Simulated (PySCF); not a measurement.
Molecule: `C[Si](C)(C)C`, C$_{4}$H$_{12}$Si.

Atoms are numbered as in `[CH3:1][Si:2]([CH3:3])([CH3:4])[CH3:5]` (H(Xn): hydrogen on atom n).

Spin–spin couplings on one PBE0-D3(BJ)/def2-SVP geometry, PySCF, gas phase, non-relativistic, equivalent pairs averaged (spin–dipole term only in couplings to heteroatoms); isotopes $^{13}$C, $^{1}$H, $^{29}$Si; basis pcJ-1.

Reference values (Hz): $^{1}J$(C1,H(C1)) = 118.2 (measured; liquid or solution; F. J. Weigert, PhD thesis, Caltech 1968 (Carbon-13 magnetic resonance spectroscopy)); $^{1}J$(Si2,C1) = 51.0 (measured; liquid or solution; F. J. Weigert, PhD thesis, Caltech 1968 (Carbon-13 magnetic resonance spectroscopy)).

Question: How do the couplings (Hz) change with the functional? Times are CPU seconds on shared hosts with different chips, so compare them loosely.

Answer: 
```tsv
functional	functions	$^{1}J$(C1,H(C1))	$^{1}J$(Si2,C1)	mean abs. error	core-s
HF	259	150.3	-89.4	35.3	52
LDA	259	99.1	-31.0	19.5	28
PBE	259	117.0	-40.5	5.9	37
KT2	259	123.3	-35.7	10.2	42
B3LYP	259	127.9	-50.1	5.3	35
PBE0	259	120.1	-49.0	1.9	67
B97-2	259	115.0	-56.3	4.3	69
BHandHLYP	259	136.4	-61.9	14.6	54
CAM-B3LYP	259	125.0	-51.3	3.5	93
```

Errors compare magnitudes, without vibrational corrections, and the largest couplings weigh most in the mean. Closest: PBE0; furthest: HF.

Hardware used for the timed runs behind this: one thread of Arm Neoverse V1 or Intel Xeon 6975P-C (where recorded). Some machines were shared with other jobs.
